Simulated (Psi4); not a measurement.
# CAM-B3LYP/6-311+G(d,p) run of CHCl3 (SMILES ClC(Cl)Cl)

What is the vertical singlet–triplet gap of CHCl3 at CAM-B3LYP/6-311+G**? 

Program for the calculation: Psi4 1.11.

1 further run of the same task is left out (set aside as unsound or not needed).

**What was measured.**

NIST CCCBDB quotes, for the gas: dipole moment 1.01 D.

The runs below are set against these values where they give the same quantity.

## Step 1: The structure to begin with

The species is CHCl3 (5 atoms), meant as a singlet with charge 0. As SMILES, `ClC(Cl)Cl`. The shape is that of a PBE0-D4/def2-TZVP optimisation.

Bond lengths: Cl1–C2 1.759 Å, C2–Cl3 1.759 Å, C2–Cl4 1.759 Å, C2–H5 1.085 Å. Angles: Cl1–C2–Cl3 111.2°, Cl1–C2–Cl4 111.2°, Cl3–C2–Cl4 111.1°, Cl1–C2–H5 107.7°, Cl3–C2–H5 107.7°, Cl4–C2–H5 107.7°.

## Step 2: Energy and gradient at CAM-B3LYP/6-311+G(d,p)

The input, calc.inp:

```
memory 2200 mb

molecule m {
  Cl    -1.26891330     0.74304031     2.92004260
  C      0.09467528     0.16423610    -0.05569023
  Cl     2.33165748    -2.28932761     0.10659945
  Cl    -2.23458225    -0.48528167    -2.33670304
  H      1.07714389     1.86733287    -0.63428657
  units bohr
  symmetry c1
  no_reorient
  no_com
}

set {
  basis 6-311+G**
  puream true
  e_convergence 1e-09
  d_convergence 1e-08
  scf_type pk
  dft_radial_points 99
  dft_spherical_points 590
}

energy_value, wavefunction = gradient("cam-b3lyp", return_wfn=True)
oeprop(wavefunction, "MULLIKEN_CHARGES", "LOWDIN_CHARGES", "WIBERG_LOWDIN_INDICES")
print_variables()
```

Started as:

```sh
$ psi4 -n 1 calc.inp calc.out
```

calc.out:

```text
[...]
  Running in c1 symmetry.
[...]
  Nuclear repulsion =  264.654464630443954
[...]
  Multiplicity = 1
[...]
  Nalpha       = 29
  Nbeta        = 29
[...]
    Number of basis functions: 118
[...]
   @RKS iter   1: -1419.32286405800392    3.93353e-02   2.58885e-03 DIIS/ADIIS
[...]
   @RKS iter  10: -1419.35457550586671   -1.54614e-11   3.93393e-09 DIIS
[...]
    Orbital Energies [Eh]
    ---------------------
    Doubly Occupied:
       1A   -101.650564     2A   -101.650552     3A   -101.650551
       4A    -10.436814     5A     -9.567913     6A     -9.567903
       7A     -9.567873     8A     -7.334241     9A     -7.334229
      10A     -7.334228    11A     -7.323136    12A     -7.323122
      13A     -7.323122    14A     -7.323053    15A     -7.323040
      16A     -7.323039    17A     -1.048774    18A     -0.936754
      19A     -0.936739    20A     -0.738105    21A     -0.594049
      22A     -0.555278    23A     -0.555271    24A     -0.430627
      25A     -0.430624    26A     -0.400538    27A     -0.400531
      28A     -0.396619    29A     -0.380786
[...]
  @RKS Final Energy: -1419.35457550586671
   => Energetics <=
    Nuclear Repulsion Energy =            264.6544646304439539
    One-Electron Energy =               -2484.5323406193438132
    Two-Electron Energy =                 869.6487022520044547
    DFT Exchange-Correlation Energy =     -69.1254017689712157
    Empirical Dispersion Energy =           0.0000000000000000
    VV10 Nonlocal Energy =                  0.0000000000000000
    Total Energy =                      -1419.3545755058667055
[...]
 Multipole Moments:
 ------------------------------------------------------------------------------------
     Multipole            Electronic (a.u.)      Nuclear  (a.u.)        Total (a.u.)
 ------------------------------------------------------------------------------------
 L = 1.  Multiply by 2.5417464519 to convert [e a0] to [Debye]
 Dipole X            :         18.5044143          -18.2760516            0.2283627
 Dipole Y            :         32.0799806          -31.6839230            0.3960576
 Dipole Z            :        -10.8948967           10.7605352           -0.1343614
 Magnitude           :                                                    0.4765124
[...]
  -Total Gradient:
     Atom            X                  Y                   Z
    ------   -----------------  -----------------  -----------------
       1        0.002566210643    -0.001953936310    -0.006240269758
       2       -0.002788936680    -0.004799126542     0.001661739054
       3       -0.005254700824     0.004632739942    -0.000121457528
       4        0.004658482201     0.000714982988     0.005185875171
       5        0.000817059563     0.001408339713    -0.000486718572
[...]
  Mulliken Charges: (a.u.)
   Center  Symbol    Alpha    Beta     Spin     Total
       1    CL     8.41125  8.41125  0.00000  0.17751
       2     C     3.41969  3.41969  0.00000 -0.83938
       3    CL     8.41128  8.41128  0.00000  0.17744
       4    CL     8.41128  8.41128  0.00000  0.17744
       5     H     0.34651  0.34651  0.00000  0.30698
   Total alpha = 29.00000, Total beta = 29.00000, Total charge =  0.00000
  Lowdin Charges: (a.u.)
   Center  Symbol    Alpha    Beta     Spin     Total
       1    CL     8.41723  8.41723  0.00000  0.16554
[...]
```

It took 49 s on 1 thread of Intel Xeon Platinum 8259CL at 2.50GHz (Skylake/Cascade Lake), shared host; peak memory 0.86 GiB.

## Step 3: The triplet

The input, chcl3.dat:

```
memory 2200 MB

molecule m {
  0 3
  Cl    -0.671480     0.393200     1.545220
  C      0.050100     0.086910    -0.029470
  Cl     1.233860    -1.211460     0.056410
  Cl    -1.182490    -0.256800    -1.236530
  H      0.570000     0.988150    -0.335650
  units angstrom
  symmetry c1
  no_reorient
  no_com
}

set {
  basis 6-311+G**
  reference uks
  puream true
  e_convergence 1e-09
  d_convergence 1e-08
  scf_type pk
  dft_radial_points 99
  dft_spherical_points 590
  maxiter 100
}

result, w = gradient('cam-b3lyp', return_wfn=True)
oeprop(w, 'QUADRUPOLE', 'MAYER_INDICES', 'LOWDIN_CHARGES')
print_variables()
```

Started as:

```sh
$ psi4 -n 1 chcl3.dat chcl3.out
```

chcl3.out, cut to the lines that bear on the results:

```text
[...]
  Running in c1 symmetry.
[...]
  Nuclear repulsion =  264.654464523761646
[...]
  Multiplicity = 3
[...]
  Nalpha       = 30
  Nbeta        = 28
[...]
    Number of basis functions: 118
[...]
   @UKS iter   1: -1419.07003757883331    2.92162e-01   2.91935e-03 ADIIS/DIIS
[...]
   @UKS iter  18: -1419.11805244877951    7.36691e-11   5.88449e-09 DIIS
[...]
   @S^2 Observed:                2.008135653E+00
[...]
  @UKS Final Energy: -1419.11805244877951
   => Energetics <=
    Nuclear Repulsion Energy =            264.6544645237616464
    One-Electron Energy =               -2483.6753884219151587
    Two-Electron Energy =                 869.0196747928708874
    DFT Exchange-Correlation Energy =     -69.1168033434968407
    Empirical Dispersion Energy =           0.0000000000000000
    VV10 Nonlocal Energy =                  0.0000000000000000
    Total Energy =                      -1419.1180524487795083
[...]
  -Total Gradient:
     Atom            X                  Y                   Z
    ------   -----------------  -----------------  -----------------
       1        0.025705954049    -0.015003859211    -0.059116635404
       2       -0.021221116083    -0.036430232786     0.012717624064
       3       -0.046969731132     0.046123345884    -0.002176775042
       4        0.045051722559     0.009774138988     0.047067462769
       5       -0.002568647748    -0.004460438115     0.001507551382
[...]
 Multipole Moments:
 ------------------------------------------------------------------------------------
     Multipole            Electronic (a.u.)      Nuclear  (a.u.)        Total (a.u.)
 ------------------------------------------------------------------------------------
 L = 1.  Multiply by 2.5417464519 to convert [e a0] to [Debye]
 Dipole X            :         18.4719017          -18.2760516            0.1958501
 Dipole Y            :         32.0243036          -31.6839230            0.3403806
 Dipole Z            :        -10.8753447           10.7605352           -0.1148095
 Magnitude           :                                                    0.4091423
 L = 2.  Multiply by 1.3450342976 to convert [e a0^2] to [Debye ang]
 Quadrupole XX       :       -240.0333006          205.8961506          -34.1371500
 Quadrupole XY       :         86.7594822          -86.2337754            0.5257067
[...]
```

It took 84 s on 1 thread of Intel Xeon Platinum 8259CL at 2.50GHz (Skylake/Cascade Lake), shared host; peak memory 0.86 GiB.

## Step 4: Outcome

Level: CAM-B3LYP/6-311+G**.

| quantity | value |
| --- | --- |
| singlet: total energy | -1419.35458 Eh |
| singlet: dipole moment | 1.21 D |
| singlet: HOMO energy | -10.36 eV |
| singlet: LUMO energy | 0.10 eV |
| singlet: HOMO–LUMO gap | 10.46 eV |
| singlet: largest force on an atom | 0.361 eV/Å |
| triplet: total energy | -1419.11805 Eh |
| triplet: dipole moment | 1.04 D |
| triplet: HOMO energy (highest over α and β) | -4.14 eV |
| triplet: ⟨S²⟩ | 2.008 |
| triplet: largest force on an atom | 3.403 eV/Å |
| vertical energy of the triplet above the singlet | 6.436 eV |

**Reading.** At this shape the triplet lies 6.44 eV (621 kJ/mol) above the singlet. The largest force (singlet) is 0.36 eV/Å: the shape isn't a stationary point for this species at this level. At CAM-B3LYP/6-311+G**: Experiment gives 1.01 D for the dipole moment (NIST CCCBDB), so the computed value is 0.20 D (20 %) too high.
